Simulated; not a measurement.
In plane-wave PAW LDA, SnTe in the rock salt structure (Fm-3m) relaxes to a = 6.236 Å. Te has 6 nearest neighbours from 3.12 Å (octahedral); Sn has 6 nearest neighbours from 3.12 Å (octahedral). Its formation energy from the elements is -0.27 eV/atom, with no fitted shifts.

Electronic character: no gap, with almost no states at the Fermi level (zero-gap or semimetallic).

The bulk modulus is 505 kbar. The relaxed-ion elastic constants in GPa are C11 = 144, C12 = 3.1, C44 = 16.5. The elastic constants imply a Debye temperature near 227 K. The highest mode at Γ lies at 33 cm⁻¹.

Measured, for comparison: gap (eV) 0.30 [bulk gap, ARPES or transport; 0 K or low temperature; 4 K; as given in Yoichi Ando, Journal of the Physical Society of Japan (2013), arXiv:1304.5693] against 0.00 (no spin–orbit coupling); a (Å) 6.316 [room temperature; as given in Ayanesh Maiti, Ankita Singh, Kartik K. Iyer et al., Applied Physics Letters (2022), arXiv:2109.01420] against 6.236; B₀ (GPa) 37.8 [temperature not stated; as given in Cormac Toher, Corey Oses, Jose J. Plata et al., Physical Review Materials (2017), arXiv:1611.05714] against 50.5. The calculation is for a static lattice.

The cell was relaxed with LDA under the symmetry of its start; of distortions, only those at the zone centre were tested. As this level gives no gap, shear constants depend on the k-mesh and smearing (Fermi–Dirac, 0.1 eV here). As this level gives no gap, phonon frequencies hold no LO–TO term and depend on the k-mesh and smearing (Fermi–Dirac, 0.1 eV here). The references are the lowest solids computed at this level, not always the standard phases. Spin–orbit coupling is left out wherever it is not named.

Potentials: the later of the program's two PAW sets.
